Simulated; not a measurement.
System: 1T (CdI2-type) ZrS2. Method: r²SCAN (PAW).

Settings: plane-wave cutoff 500 eV, 12×12×6 k mesh (along the axes of the cell as run), gaussian smearing 0.02 eV, scalar-relativistic PAW data made under PBE.

Computed at the level's own relaxed cell.

Q: Give the computed equilibrium volume per atom, lattice constant a and lattice parameter c.

A: 
- equilibrium volume per atom = 23.98 Å³/atom
- lattice constant a = 3.691 Å
- lattice parameter c = 6.097 Å

Measured, for comparison: lattice constant a 3.662 Å (temperature not stated, not corrected to a static lattice; as tabulated in Björkman (2014), arXiv:1406.2436); lattice parameter c 5.805 Å (temperature not stated, zero-point anharmonic expansion removed (computed with revB86b-DF2); no thermal correction; as tabulated in Björkman (2014), arXiv:1406.2436). Computed (rounded) less measured: lattice constant a +0.8 %, lattice parameter c +5.0 %.

Note: the cell comes from a level without a dispersion term, which matters for the spacing of layers, chains or molecules; the cell has widely spaced layers and the level no dispersion term, so their spacing and the moduli can rest on weak binding.

The computed numbers hold no vibrational or temperature effects.

Cost on a shared machine: around 2.7 core-minutes (rough).
